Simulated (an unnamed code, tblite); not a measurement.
# Zinc-blende AlSb, band gap

Reference value: 1.73 eV (measured, zero-point renormalisation of 35 meV (experimental, the table's column) added back here, indirect; inputs from Miglio et al. (2020), arXiv:2011.12765).

| level (code) | value (eV) | cell (Å³/atom) | error (eV) |
|---|---|---|---|
| GFN1-xTB (tblite) | 0.00 | 26.01 | -1.73 |
| LDA+SOC (unnamed code) | 0.92 (indirect) | 28.87 | -0.81 |
| PBE+SOC (unnamed code) | 1.00 (indirect) | 28.87 | -0.73 |
| PBEsol+SOC (unnamed code) | 0.91 (indirect) | 28.87 | -0.82 |
| r²SCAN+SOC (unnamed code) | 1.27 (indirect) | 28.87 | -0.46 |
| HSE06+SOC (unnamed code) | 1.52 (indirect) | 28.87 | -0.21 |
| PBE0+SOC (unnamed code) | 2.14 (indirect) | 28.87 | +0.41 |
| G0W0@PBE+SOC (unnamed code) | 1.58 | 28.87 | -0.15 |

Leaving aside GFN1-xTB (doubt noted below): Of the ranked levels G0W0@PBE+SOC (-0.15 eV) comes nearest. Once the reference is moved by up to 0.03 eV (a margin picked here for doubts on the reference and the settings) and values within 0.03 eV count as equal, the farthest can be PBEsol+SOC (-0.82 eV) or LDA+SOC (-0.81 eV). Within 0.5 eV: r²SCAN+SOC, HSE06+SOC, PBE0+SOC, G0W0@PBE+SOC.

Semilocal Kohn–Sham gaps run low as a rule, and all computed gaps are for a static lattice, while measured ones hold electron–phonon shifts unless said otherwise. Spin–orbit coupling is included only where a level's name says +SOC; with heavier elements it mostly lowers gaps and can invert bands. A gap of zero means that the bands touch or overlap; how far they overlap is not shown.  GFN1-xTB: the method was fitted mainly to molecules. G0W0@PBE+SOC: spin–orbit coupling enters as the shift of the gap found with a semilocal functional. Values are at the measured cell; GFN1-xTB at the level's own equilibrium cell. Cutoffs and k meshes differ between the levels. The unnamed code's density-functional and Hartree–Fock values are scalar-relativistic unless marked +SOC, with PAW data made under PBE.

Differences are worked out from the printed values.

The unnamed code is a program for electronic structure.
